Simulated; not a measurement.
# C3H2S: single points with varied inputs

How do the results and run time of C3H2S respond when the settings are drawn wide?

Program: an electronic-structure code, Gaussian basis. Level of theory: the settings change from run to run. These are calculated values, not measurements.

**1. The relaxed structure**

An earlier PBE0-D4 in a triple-zeta def2 set relaxation fixed the geometry.

6 atoms, charge 0, spin multiplicity 1.

Atoms are counted from 1 here; the program's logs count them from 0.

Bond lengths: C1–C2 1.313 Å, C1–H5 1.088 Å, C1–H6 1.088 Å, C2–C3 1.268 Å, C3–S4 1.564 Å. Angles: C2–C1–H5 121.7°, C2–C1–H6 121.7°, H5–C1–H6 116.6°, C1–C2–C3 180.0°, C2–C3–S4 180.0°.

**2. PBE0-DH/cc-pVTZ**

This run has multiplicity 3.

in.yaml reads:

```yaml
crystal:
  periodic: [false, false, false]
  atoms:
    - {symbol: C, position_ang: [0.309120, 1.065940, 0.258193]}
    - {symbol: C, position_ang: [-0.036050, -0.164222, -0.045987]}
    - {symbol: C, position_ang: [-0.369271, -1.351574, -0.338932]}
    - {symbol: S, position_ang: [-0.780529, -2.816690, -0.700696]}
    - {symbol: H, position_ang: [0.128374, 1.482238, 1.247386]}
    - {symbol: H, position_ang: [0.790356, 1.720308, -0.466165]}
basis:
  gaussian: {orbitals: cc-pVTZ}
magnetization: {spin_polarized: true, initial_magnetization: 2}
hamiltonian: {xc: {name: PBE0-DH}}
output: {forces: true}
```

Launch:

```bash
dft run in.yaml --threads 2 --pin off --events-out ev --progress --plain --max-ram 4352MiB
```

Output:

```text
Functional definition: PBE0-DH
  name "PBE0-DH"
  cite "Brémond & Adamo, J. Chem. Phys. 135, 024106 (2011) doi:10.1063/1.3604569"
  cite "Perdew, Burke & Ernzerhof, Phys. Rev. Lett. 77, 3865 (1996) doi:10.1103/PhysRevLett.77.3865"
  parameter a = 1/2
  parameter c = 1/8
  exchange = (1 - a)*pbe_x + a*exact_x
  correlation = (1 - c)*pbe_c + c*(mp2_os + mp2_ss)
879 factors; integrals over basis functions are off by at most 9.4e-4 eV
mean field evaluation 1: about -13960.1975 eV, gradient 3.2e1 eV
mean field evaluation 2: about -13960.4187 eV, gradient 3.2e1 eV
mean field evaluation 4: about -13965.7817 eV, gradient 5.0e0 eV
mean field evaluation 8: about -13965.9864 eV, gradient 9.6e-1 eV
mean field evaluation 16: about -13966.0055 eV, gradient 6.6e-3 eV
mean field evaluation 32: about -13965.9981 eV, gradient 7.4e-1 eV
mean field -13966.00548392 eV, -513.2412350354 hartree, gradient 6.5e-6 eV, S^2 2.059740; 2 other end points of the search recorded, 0 dependent functions left out
8 core orbitals not correlated: weight in the atoms' cores, before any rotation towards them, 1.000 or more for the frozen orbitals, at most 0.000 for the correlated occupied ones
reference -13966.00549966 eV, -513.2412356139 hartree; 11, 9 occupied and 133, 135 virtual orbitals, 879 factors
second order -20.21790529 eV of doubles, -0.00000000 eV of singles
the calculation of the forces begins
Total energy: -13968.53273782 eV, -513.3341099033 hartree
Atom 0 at     0.309120     1.065940     0.258193 Å, force     0.429706     1.530097     0.377450 eV/Å
Atom 1 at    -0.036050    -0.164222    -0.045987 Å, force    -0.364632    -1.298780    -0.319231 eV/Å
Atom 2 at    -0.369271    -1.351574    -0.338932 Å, force     0.297554     1.059935     0.260601 eV/Å
Atom 3 at    -0.780529    -2.816690    -0.700696 Å, force    -0.238710    -0.850460    -0.209899 eV/Å
Atom 4 at     0.128374     1.482238     1.247386 Å, force     0.008498    -0.195019    -0.236796 eV/Å
Atom 5 at     0.790356     1.720308    -0.466165 Å, force    -0.132417    -0.245773     0.127876 eV/Å
Dipole moment:     0.067816     0.241611     0.059701 e Å
```

Wall time 14 s (2 threads of Arm Neoverse V1, shared host); peak memory 0.79 GiB.

Largest force 1.633 eV/Å, dipole 1.24 D, ⟨S²⟩ 2.060.

**3. PBEsol/pcseg-2**

Options: multiplicity 3, D3(BJ) with three-body dispersion.

Changes to in.yaml since step 2:

```diff
@@ -10,5 +10,5 @@
 basis:
-  gaussian: {orbitals: cc-pVTZ}
+  gaussian: {orbitals: pcseg-2}
 magnetization: {spin_polarized: true, initial_magnetization: 2}
-hamiltonian: {xc: {name: PBE0-DH}}
+hamiltonian: {xc: {name: PBEsol}, dispersion: d3bjatm}
 output: {forces: true}
```

Launched as before.

Output:

```text
Functional definition: PBEsol
  name "PBEsol"
  cite "Perdew et al., Phys. Rev. Lett. 100, 136406 (2008) doi:10.1103/PhysRevLett.100.136406"
  cite "Perdew, Burke & Ernzerhof, Phys. Rev. Lett. 77, 3865 (1996) doi:10.1103/PhysRevLett.77.3865"
  parent pbesol
  exchange = pbesol_x
  correlation = pbesol_c
834 factors; their error is unknown
mean field evaluation 1: about -13913.2437 eV, gradient 6.7e1 eV
mean field evaluation 2: about -13599.1416 eV, gradient 2.0e2 eV
mean field evaluation 4: about -13925.9071 eV, gradient 4.7e1 eV
mean field evaluation 8: about -13937.8271 eV, gradient 2.5e-1 eV
mean field evaluation 16: about -13937.7842 eV, gradient 4.0e-3 eV
mean field -13937.78422279 eV, -512.2041228179 hartree, gradient 2.9e-5 eV, S^2 2.005356; 1 other end points of the search recorded, 0 dependent functions left out
the calculation of the forces begins
reference -13937.78426254 eV, -512.2041242789 hartree; 19, 17 occupied and 133, 135 virtual orbitals, 834 factors
Total energy: -13937.83017994 eV, -512.2058117122 hartree
Atom 0 at     0.309120     1.065940     0.258193 Å, force     0.284282     1.012055     0.249311 eV/Å
Atom 1 at    -0.036050    -0.164222    -0.045987 Å, force    -0.113486    -0.403946    -0.098568 eV/Å
Atom 2 at    -0.369271    -1.351574    -0.338932 Å, force     0.070186     0.249702     0.060749 eV/Å
Atom 3 at    -0.780529    -2.816690    -0.700696 Å, force    -0.296760    -1.057243    -0.260946 eV/Å
Atom 4 at     0.128374     1.482238     1.247386 Å, force    -0.049318     0.071985     0.224617 eV/Å
Atom 5 at     0.790356     1.720308    -0.466165 Å, force     0.105096     0.127447    -0.175163 eV/Å
Dipole moment:     0.057296     0.204131     0.050446 e Å
```

Wall time 3.8 s (2 threads of Arm Neoverse V1, shared host).

Largest force 1.129 eV/Å, dipole 1.05 D, ⟨S²⟩ 2.005.

**4. wPBEh/STO-3G**

Options: unrestricted orbitals, high accuracy.

Changes to in.yaml since step 3:

```diff
@@ -10,5 +10,5 @@
 basis:
-  gaussian: {orbitals: pcseg-2}
-magnetization: {spin_polarized: true, initial_magnetization: 2}
-hamiltonian: {xc: {name: PBEsol}, dispersion: d3bjatm}
-output: {forces: true}
+  gaussian: {orbitals: STO-3G}
+magnetization: {spin_polarized: true, initial_magnetization: 0}
+hamiltonian: {xc: {name: wPBEh}}
+accuracy: high
```

Same command.

Output:

```text
Functional definition: wPBEh
  name "wPBEh"
  cite "Heyd, Scuseria & Ernzerhof, J. Chem. Phys. 118, 8207 (2003) doi:10.1063/1.1564060"
  cite "Krukau, Vydrov, Izmaylov & Scuseria, J. Chem. Phys. 125, 224106 (2006) doi:10.1063/1.2404663"
  cite "Heyd & Scuseria, J. Chem. Phys. 120, 7274 (2004) doi:10.1063/1.1668634"
  cite "Ernzerhof & Perdew, J. Chem. Phys. 109, 3313 (1998) doi:10.1063/1.476928"
  cite "Perdew, Burke & Ernzerhof, Phys. Rev. Lett. 77, 3865 (1996) doi:10.1103/PhysRevLett.77.3865"
  parent pbe
  parameter a = 0.25
  parameter omega = 0.11/bohr
  exchange = wpbe_x - a*pbe_x_sr(omega) + a*exact_x_sr(omega)
  correlation = pbe_c
471 factors; integrals over basis functions are off by at most 6.5e-9 eV
71 factors; integrals over basis functions are off by at most 7.3e-10 eV
mean field evaluation 1: about -13810.5596 eV, gradient 7.7e0 eV
mean field evaluation 2: about -13809.6072 eV, gradient 1.4e1 eV
mean field evaluation 4: about -13810.9290 eV, gradient 1.4e0 eV
mean field evaluation 8: about -13810.8690 eV, gradient 1.5e-2 eV
mean field evaluation 16: about -13810.8690 eV, gradient 1.7e-8 eV
mean field -13810.86897102 eV, -507.5400733418 hartree, gradient 1.7e-8 eV, S^2 0.000000; 2 other end points of the search recorded, 0 dependent functions left out
reference -13810.86897296 eV, -507.5400734131 hartree; 18, 18 occupied and 8, 8 virtual orbitals, 471 factors
Total energy: -13810.86897296 eV, -507.5400734131 hartree
```

It took 2.1 s on 2 threads of Arm Neoverse V1, shared host.

⟨S²⟩ 0.000.

**5. B2PLYP/cc-pVTZ-DK**

Changes to in.yaml since step 4:

```diff
@@ -10,5 +10,4 @@
 basis:
-  gaussian: {orbitals: STO-3G}
-magnetization: {spin_polarized: true, initial_magnetization: 0}
-hamiltonian: {xc: {name: wPBEh}}
-accuracy: high
+  gaussian: {orbitals: cc-pVTZ-DK}
+hamiltonian: {xc: {name: B2PLYP}}
+output: {forces: true}
```

Launched as before.

Output:

```text
Functional definition: B2PLYP
  name "B2PLYP"
  cite "Grimme, J. Chem. Phys. 124, 034108 (2006) doi:10.1063/1.2148954"
  cite "Becke, Phys. Rev. A 38, 3098 (1988) doi:10.1103/PhysRevA.38.3098"
  cite "Lee, Yang & Parr, Phys. Rev. B 37, 785 (1988) doi:10.1103/PhysRevB.37.785"
  parameter a = 0.53
  parameter c = 0.27
  exchange = (1 - a)*b88_x + a*exact_x
  correlation = (1 - c)*lyp_c + c*(mp2_os + mp2_ss)
879 factors; integrals over basis functions are off by at most 9.4e-4 eV
mean field evaluation 1: about -13992.3300 eV, gradient 4.1e1 eV
mean field evaluation 2: about -13992.5536 eV, gradient 4.0e1 eV
mean field evaluation 4: about -13996.6299 eV, gradient 6.8e0 eV
mean field evaluation 8: about -13996.7774 eV, gradient 1.9e-1 eV
mean field evaluation 16: about -13996.7815 eV, gradient 5.7e-4 eV
mean field -13996.78152662 eV, -514.3722337441 hartree, gradient 8.8e-6 eV, S^2 0.000000; 0 other end points of the search recorded, 0 dependent functions left out
8 core orbitals not correlated: weight in the atoms' cores, before any rotation towards them, 1.000 or more for the frozen orbitals, at most 0.000 for the correlated occupied ones
reference -13996.78166279 eV, -514.3722387481 hartree; 10, 10 occupied and 134, 134 virtual orbitals, 879 factors
second order -21.37145713 eV of doubles, -0.00000000 eV of singles
the calculation of the forces begins
Total energy: -14002.55195621 eV, -514.5842931203 hartree
Relativity: scalar
Atom 0 at     0.309120     1.065940     0.258193 Å, force     0.107384     0.381683     0.094435 eV/Å
Atom 1 at    -0.036050    -0.164222    -0.045987 Å, force    -0.037919    -0.136707    -0.033432 eV/Å
Atom 2 at    -0.369271    -1.351574    -0.338932 Å, force     0.118189     0.423120     0.103970 eV/Å
Atom 3 at    -0.780529    -2.816690    -0.700696 Å, force    -0.163271    -0.582402    -0.143701 eV/Å
Atom 4 at     0.128374     1.482238     1.247386 Å, force     0.025923    -0.028992    -0.109142 eV/Å
Atom 5 at     0.790356     1.720308    -0.466165 Å, force    -0.050307    -0.056702     0.087870 eV/Å
Dipole moment:     0.117548     0.418898     0.103555 e Å
```

It took 8 s on 2 threads of Arm Neoverse V1, shared host; peak memory 0.48 GiB.

Largest force 0.622 eV/Å, dipole 2.15 D.

**6. PBE0-DH/aug-cc-pVTZ**

Changes to in.yaml since step 5:

```diff
@@ -10,4 +10,3 @@
 basis:
-  gaussian: {orbitals: cc-pVTZ-DK}
-hamiltonian: {xc: {name: B2PLYP}}
-output: {forces: true}
+  gaussian: {orbitals: aug-cc-pVTZ}
+hamiltonian: {xc: {name: PBE0-DH}}
```

The command is unchanged.

Output:

```text
Functional definition: PBE0-DH
  name "PBE0-DH"
  cite "Brémond & Adamo, J. Chem. Phys. 135, 024106 (2011) doi:10.1063/1.3604569"
  cite "Perdew, Burke & Ernzerhof, Phys. Rev. Lett. 77, 3865 (1996) doi:10.1103/PhysRevLett.77.3865"
  parameter a = 1/2
  parameter c = 1/8
  exchange = (1 - a)*pbe_x + a*exact_x
  correlation = (1 - c)*pbe_c + c*(mp2_os + mp2_ss)
1362 factors; integrals over basis functions are off by at most 7.2e-4 eV
mean field evaluation 1: about -13959.8279 eV, gradient 5.1e1 eV
mean field evaluation 2: about -13959.9290 eV, gradient 5.1e1 eV
mean field evaluation 4: about -13966.5532 eV, gradient 9.7e0 eV
mean field evaluation 8: about -13966.8446 eV, gradient 3.2e-1 eV
mean field evaluation 16: about -13966.8471 eV, gradient 8.4e-4 eV
mean field -13966.84713569 eV, -513.2721651677 hartree, gradient 9.4e-6 eV, S^2 0.000000; 0 other end points of the search recorded, 0 dependent functions left out
8 core orbitals not correlated: weight in the atoms' cores, before any rotation towards them, 1.000 or more for the frozen orbitals, at most 0.000 for the correlated occupied ones
reference -13966.84716813 eV, -513.2721663596 hartree; 10, 10 occupied and 216, 216 virtual orbitals, 1362 factors
second order -21.94746635 eV of doubles, -0.00000000 eV of singles
Total energy: -13969.59060142 eV, -513.3729856736 hartree
```

It took 12 s on 2 threads of Arm Neoverse V1, shared host; peak memory 0.64 GiB.

(Part 1 of 2 ends here.)
